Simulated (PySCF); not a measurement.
**2,2,2-Trifluoroethylamine (C₂H₄F₃N): NMR shifts in gas and solvents**

Aim: compute the NMR shifts of 2,2,2-Trifluoroethylamine (C₂H₄F₃N) (`NCC(F)(F)F`), and see what a dielectric continuum does where one was used.

Programs: PySCF 2.14.0, with density-fitted response routines of our own. Each step states its level of theory. These are calculated values for one molecule, in the gas phase or a continuum, unless marked as measured. Atoms are numbered from 0 throughout.

**What was measured.**

G. Saielli, R. Bini, A. Bagno, Computational 19F NMR. 2. Organic compounds, RSC Adv. 2014, ESI (exp. from Berger-Braun-Kalinowski 1994 and Everett 1995) reports: 19F shift of F3, F4, F5 against CFCl3 (phase not stated) -76.2 ppm.

The runs below are set against these values where they give the same quantity.

## Step 1: The molecule as given

10 atoms, charge 0, multiplicity 1; geometry from: GFN2-xTB. The atoms were then displaced at random by about 0.01 Å, so the start is not that level's minimum.

Bonds of the start (Å): N0–C1 1.43, C1–C2 1.51, C2–F3 1.33, C2–F4 1.36, C2–F5 1.33, N0–H6 1.04, N0–H7 1.00, C1–H8 1.09, C1–H9 1.10.

## Step 2: Relaxing the molecule at PBE0-D3(BJ)/def2-TZVP

Job settings and geometry (Å):

```
{"job": {"xc": "PBE0", "basis": "def2-TZVP", "d3": "d3bj", "grid": 2, "shake": 0.01, "kind": "geom"}, "charge": 0, "multiplicity": 1}
N     -1.374010    -0.046760     0.105040
C     -0.092350     0.587840     0.060490
C      0.956540    -0.500620     0.060870
F      0.894450    -1.311520    -0.994220
F      2.209740     0.018750     0.000730
F      0.931790    -1.264240     1.154750
H     -2.112290     0.679080     0.136070
H     -1.532080    -0.601960    -0.717270
H      0.116660     1.226840    -0.802080
H      0.051990     1.191670     0.974570
```

Command:

```sh
$ OMP_NUM_THREADS=1 python probes_run.py task.json out
```

This one command runs all jobs of the session in turn.

Log:

```text
step   0  E = -432.66319436  max force = 0.030280
step   1  E = -432.66534136  max force = 0.009979
step   2  E = -432.66595276  max force = 0.003675
step   3  E = -432.66606535  max force = 0.003322
step   4  E = -432.66610128  max force = 0.001088
step   5  E = -432.66611183  max force = 0.000229
optimisation converged
```

It took 2.7 min on 1 thread of Arm Neoverse N1, shared host; peak memory 0.77 GiB.

Relaxation path:

```tsv
step	energy from step 0 (eV)	largest force component (eV/Å)
0	0.0000	1.5571
1	-0.0584	0.5131
2	-0.0751	0.1890
3	-0.0781	0.1708
4	-0.0791	0.0559
5	-0.0794	0.0118
```

Distances of close pairs at the start and the end, largest changes first:

```tsv
bond	before (Å)	after (Å)	change (Å)
N0–H6	1.036	1.009	-0.026
C2–F4	1.358	1.341	-0.016
C1–H9	1.105	1.092	-0.013
C2–F3	1.332	1.343	+0.011
N0–C1	1.431	1.442	+0.011
N0–H7	1.005	1.011	+0.007
C1–H8	1.094	1.099	+0.006
C2–F5	1.334	1.332	-0.002
```

The next job starts from the end point, and lists it.

```tsv
at the end point	value
point group (found at 0.08 Å tolerance)	C1
rotational constants (GHz, main isotopes)	5.315, 2.819, 2.786
dipole moment (D)	3.16
```

## Step 3: Nuclear shieldings: PBE0/pcSseg-2

Job settings and geometry (Å):

```
{"job": {"kind": "nmr", "xc": "PBE0", "basis": "pcSseg-2"}, "charge": 0, "multiplicity": 1}
N     -1.354344    -0.246735     0.202711
C     -0.132320     0.517840     0.170449
C      1.042252    -0.379841    -0.139735
F      0.871877    -1.013756    -1.311765
F      2.168389     0.342421    -0.237868
F      1.242853    -1.311040     0.791294
H     -2.097103     0.275388     0.643918
H     -1.655836    -0.497826    -0.729335
H     -0.097129     1.335447    -0.563691
H      0.057356     0.949799     1.154882
```

Level: GIAO PBE0/pcSseg-2 NMR shielding, non-relativistic, gas phase.

Log:

```text
coarse grid: 8976 points
cycle   1  E = -432.5288020800  dE =  8.829e-01  |g| = 9.049e-01  |ddm| = 2.062e+00
cycle   2  E = -432.4003746625  dE =  1.284e-01  |g| = 1.321e+00  |ddm| = 9.268e-01
cycle   3  E = -432.6609496181  dE = -2.606e-01  |g| = 5.582e-02  |ddm| = 5.270e-01
cycle   4  E = -432.6613621295  dE = -4.125e-04  |g| = 3.148e-02  |ddm| = 6.024e-02
cycle   5  E = -432.6615609955  dE = -1.989e-04  |g| = 6.677e-03  |ddm| = 2.272e-02
cycle   6  E = -432.6615690081  dE = -8.013e-06  |g| = 1.793e-03  |ddm| = 4.020e-03
final grid: 89712 points
cycle   7  E = -432.6600754306  dE = -9.595e-05  |g| = 8.015e-03  |ddm| = 3.286e-02
cycle   8  E = -432.6600657402  dE =  9.690e-06  |g| = 1.094e-02  |ddm| = 1.026e-02
cycle   9  E = -432.6600881357  dE = -2.240e-05  |g| = 5.760e-04  |ddm| = 5.904e-03
cycle  10  E = -432.6600881775  dE = -4.175e-08  |g| = 2.752e-04  |ddm| = 4.730e-04
cycle  11  E = -432.6600881886  dE = -1.110e-08  |g| = 6.971e-05  |ddm| = 1.686e-04
cycle  12  E = -432.6600881893  dE = -6.744e-10  |g| = 2.368e-05  |ddm| = 3.977e-05
converged SCF energy = -432.6600881893

GIAO shielding tensors (ppm)
atom      isotropic    diamagn.    paramagn.     s11        s22        s33       span
  0 N      243.459     311.141     -67.682    208.419    254.365    267.593     59.174
  1 C      136.563     242.900    -106.337    117.445    136.349    155.896     38.451
  2 C       47.957     239.128    -191.171     44.725     48.638     50.508      5.783
  3 F      264.872     469.579    -204.707    172.241    273.379    348.995    176.755
  4 F      256.793     467.407    -210.614    167.767    257.760    344.850    177.083
  5 F      264.087     467.623    -203.536    176.148    270.038    346.076    169.928
  6 H       30.795      30.377       0.418     23.360     27.360     41.665     18.305
  7 H       30.858      31.251      -0.393     23.187     28.971     40.417     17.230
  8 H       28.108      30.343      -2.234     23.045     28.134     33.146     10.102
  9 H       28.526      30.204      -1.678     24.661     28.254     32.662      8.000
```

It took 50 s on 1 thread of Arm Neoverse N1, shared host; peak memory 0.92 GiB.

The references, computed at this level on geometries of the same kind, shield at (ppm): 1H TMS 31.52, 13C TMS 186.0, 19F CFCl3 174.3, 15N NH3 263.8. Their shielding less the atom's gives the shift. The references are single molecules in the gas phase, so shifts against H2O, NH3, PH3, H3PO4 or CFCl3 are not on the usual liquid scales and can be off by tens of ppm. Atoms listed in one row are averaged.

```tsv
atoms	environment	σ (ppm)	δ (ppm)	measured
C2	CF3 carbon	48.0	138.1	–
C1	sp3 CH2 bonded to N	136.6	49.5	–
H8, H9	hydrogen on an sp3 CH2 bonded to N	28.32	3.21	–
H6, H7	hydrogen on an amine nitrogen	30.83	0.70	–
N0	amine nitrogen	243.5	20.3	–
F3, F4, F5	fluorine of a CF3 group	261.9	-87.6	-76.2
```

Measured values: G. Saielli, R. Bini, A. Bagno, Computational 19F NMR. 2. Organic compounds, RSC Adv. 2014, ESI (exp. from Berger-Braun-Kalinowski 1994 and Everett 1995), against CFCl3.

The run also stored atomic charges by several schemes (e):

```tsv
atoms	Mulliken	IAO	Hirshfeld	ESP fit
N0	-0.37	-0.60	-0.24	-0.89
C1	0.04	-0.20	-0.06	-0.02
C2	0.71	0.83	0.25	0.56
F3, F4, F5	-0.25	-0.29	-0.10	-0.20
```

Mayer bond orders: N0–C1 1.02, C1–C2 0.97, C2–F3 1.00, C2–F4 1.01, C2–F5 1.04.

## Step 4: Nuclear shieldings: KT3/pcSseg-2

Same as in step 3 but for these lines:

```diff
@@ -1,2 +1,2 @@
-{"job": {"kind": "nmr", "xc": "PBE0", "basis": "pcSseg-2"}, "charge": 0, "multiplicity": 1}
+{"job": {"kind": "nmr", "xc": "KT3", "basis": "pcSseg-2", "pop": false}, "charge": 0, "multiplicity": 1}
 N     -1.354344    -0.246735     0.202711
```

Level: GIAO KT3/pcSseg-2 NMR shielding, non-relativistic, gas phase.

Log:

```text
coarse grid: 8976 points
cycle   1  E = -438.4421039789  dE =  8.575e-01  |g| = 1.141e+00  |ddm| = 2.036e+00
cycle   2  E = -437.9824945378  dE =  4.596e-01  |g| = 2.059e+00  |ddm| = 1.617e+00
cycle   3  E = -438.6412106876  dE = -6.587e-01  |g| = 1.145e-01  |ddm| = 1.096e+00
cycle   4  E = -438.6432063674  dE = -1.996e-03  |g| = 6.804e-02  |ddm| = 1.508e-01
cycle   5  E = -438.6442223644  dE = -1.016e-03  |g| = 1.438e-02  |ddm| = 5.905e-02
cycle   6  E = -438.6442559060  dE = -3.354e-05  |g| = 5.570e-03  |ddm| = 1.086e-02
cycle   7  E = -438.6442608371  dE = -4.931e-06  |g| = 1.236e-03  |ddm| = 3.445e-03
final grid: 89712 points
cycle   8  E = -438.6410846283  dE = -4.174e-04  |g| = 3.067e-02  |ddm| = 1.186e-01
cycle   9  E = -438.6408460232  dE =  2.386e-04  |g| = 5.054e-02  |ddm| = 3.234e-02
cycle  10  E = -438.6412069775  dE = -3.610e-04  |g| = 3.009e-03  |ddm| = 2.077e-02
cycle  11  E = -438.6412087713  dE = -1.794e-06  |g| = 7.046e-04  |ddm| = 2.781e-03
cycle  12  E = -438.6412088680  dE = -9.666e-08  |g| = 1.810e-04  |ddm| = 7.180e-04
cycle  13  E = -438.6412088732  dE = -5.229e-09  |g| = 6.916e-05  |ddm| = 1.357e-04
cycle  14  E = -438.6412088740  dE = -7.133e-10  |g| = 1.819e-05  |ddm| = 4.938e-05
converged SCF energy = -438.6412088740

GIAO shielding tensors (ppm)
atom      isotropic    diamagn.    paramagn.     s11        s22        s33       span
  0 N      235.732     310.134     -74.402    200.446    250.680    256.071     55.625
  1 C      133.526     244.091    -110.565    114.033    132.897    153.648     39.615
  2 C       47.067     240.365    -193.299     45.056     46.294     49.850      4.795
  3 F      255.569     471.826    -216.256    164.845    259.405    342.458    177.613
  4 F      246.465     469.259    -222.794    159.623    241.386    338.386    178.763
  5 F      253.999     469.741    -215.742    167.558    255.840    338.598    171.040
  6 H       30.874      30.456       0.419     23.757     27.804     41.062     17.305
  7 H       30.974      31.439      -0.465     23.608     29.397     39.916     16.308
  8 H       27.970      30.647      -2.677     22.916     28.073     32.920     10.004
  9 H       28.579      30.599      -2.020     24.876     28.461     32.400      7.524
```

Run time: 62 s. Hardware: 1 thread of Arm Neoverse N1, shared host; peak memory 0.77 GiB.

Key values: δ C2 136.2, C1 49.7, N0 25.3, F3 -106.5, H8 3.36, H6 0.71 ppm (means over like atoms).

## Step 5: Nuclear shieldings: wB97X-D/pcSseg-2

Same as in step 4 but for these lines:

```diff
@@ -1,2 +1,2 @@
-{"job": {"kind": "nmr", "xc": "KT3", "basis": "pcSseg-2", "pop": false}, "charge": 0, "multiplicity": 1}
+{"job": {"kind": "nmr", "xc": "wB97X-D", "basis": "pcSseg-2", "pop": false}, "charge": 0, "multiplicity": 1}
 N     -1.354344    -0.246735     0.202711
```

With the program's defaults for keys left out, this is: GIAO wB97X-D/pcSseg-2 NMR shielding, non-relativistic, gas phase.

Log:

```text
coarse grid: 8976 points
cycle   1  E = -432.8058256418  dE =  9.811e-01  |g| = 9.886e-01  |ddm| = 2.055e+00
cycle   2  E = -432.7831818065  dE =  2.264e-02  |g| = 1.151e+00  |ddm| = 8.498e-01
cycle   3  E = -432.9703693881  dE = -1.872e-01  |g| = 5.230e-02  |ddm| = 4.125e-01
cycle   4  E = -432.9707834238  dE = -4.140e-04  |g| = 2.279e-02  |ddm| = 3.970e-02
cycle   5  E = -432.9708769555  dE = -9.353e-05  |g| = 7.537e-03  |ddm| = 1.910e-02
cycle   6  E = -432.9708884885  dE = -1.153e-05  |g| = 1.488e-03  |ddm| = 5.359e-03
cycle   7  E = -432.9708890736  dE = -5.851e-07  |g| = 5.791e-04  |ddm| = 2.145e-03
final grid: 89712 points
cycle   8  E = -432.9719863611  dE = -2.216e-04  |g| = 1.239e-02  |ddm| = 4.386e-02
cycle   9  E = -432.9719872643  dE = -9.032e-07  |g| = 1.258e-02  |ddm| = 1.005e-02
cycle  10  E = -432.9720084821  dE = -2.122e-05  |g| = 8.502e-04  |ddm| = 4.523e-03
cycle  11  E = -432.9720086069  dE = -1.248e-07  |g| = 4.038e-04  |ddm| = 8.299e-04
cycle  12  E = -432.9720086377  dE = -3.079e-08  |g| = 7.404e-05  |ddm| = 3.486e-04
cycle  13  E = -432.9720086389  dE = -1.212e-09  |g| = 2.826e-05  |ddm| = 8.718e-05
cycle  14  E = -432.9720086392  dE = -2.655e-10  |g| = 7.270e-06  |ddm| = 5.429e-05
converged SCF energy = -432.9720086392

GIAO shielding tensors (ppm)
atom      isotropic    diamagn.    paramagn.     s11        s22        s33       span
  0 N      243.630     310.856     -67.226    209.109    253.640    268.140     59.031
  1 C      136.395     242.239    -105.844    117.339    136.094    155.752     38.413
  2 C       47.891     239.388    -191.496     44.689     48.470     50.515      5.826
  3 F      267.855     469.143    -201.288    175.697    276.303    351.566    175.869
  4 F      260.438     467.160    -206.721    171.616    261.838    347.861    176.246
  5 F      267.259     467.226    -199.967    179.656    273.555    348.566    168.910
  6 H       30.890      30.488       0.402     23.480     27.439     41.751     18.271
  7 H       30.925      31.274      -0.349     23.275     29.036     40.464     17.188
  8 H       28.298      30.311      -2.012     23.325     28.311     33.259      9.934
  9 H       28.659      30.091      -1.431     24.809     28.352     32.818      8.009
```

It took 62 s on 1 thread of Arm Neoverse N1, shared host; peak memory 1 GiB.

This run: δ C2 138.4, C1 49.9, N0 18.5, F3 -80.2, H8 3.16, H6 0.73 ppm (means over like atoms).

[end of part 1 of 2]
